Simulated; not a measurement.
K₂S (anti-fluorite): measured values beside static-lattice DFT from the program (plane waves, PAW), each functional on its own relaxed cell.

Basis and source of the measured values:
- a, V: temperature not stated; as given in Syrotyuk, Shved, Condensed Matter Physics (2015), arXiv:1510.06546
- ΔH_f: room temperature; 298 K; as given in Yubo Zhang, Daniil A. Kitchaev, Julia Yang et al., npj Computational Materials (2018), doi:10.1038/s41524-018-0065-z

```json
[
 {"quantity": "a (Å)", "measured": "7.391", "HSE06": "7.420", "LDA": "?", "PBE": "7.462"},
 {"quantity": "V (Å³/atom)", "measured": "33.65", "HSE06": "34.05", "LDA": "?", "PBE": "34.63"},
 {"quantity": "ΔH_f (eV/atom)", "measured": "-1.31", "HSE06": "–", "LDA": "?", "PBE": "-1.08"}
]
```

What belongs in the gaps?


- a (Å), LDA: 7.190
- V (Å³/atom), LDA: 30.98
- ΔH_f (eV/atom), LDA: -1.15

Where the basis is not the static lattice, differences also hold thermal and zero-point effects, which the calculations leave out.

All cells were relaxed under the symmetry of their starts (and spin orders); stability against distortions was not tested throughout.

Potentials: the later of the program's two PAW sets.

The program is a plane-wave DFT code.

Formation energies count from the lowest solids of the elements computed at the same level, not from gases.
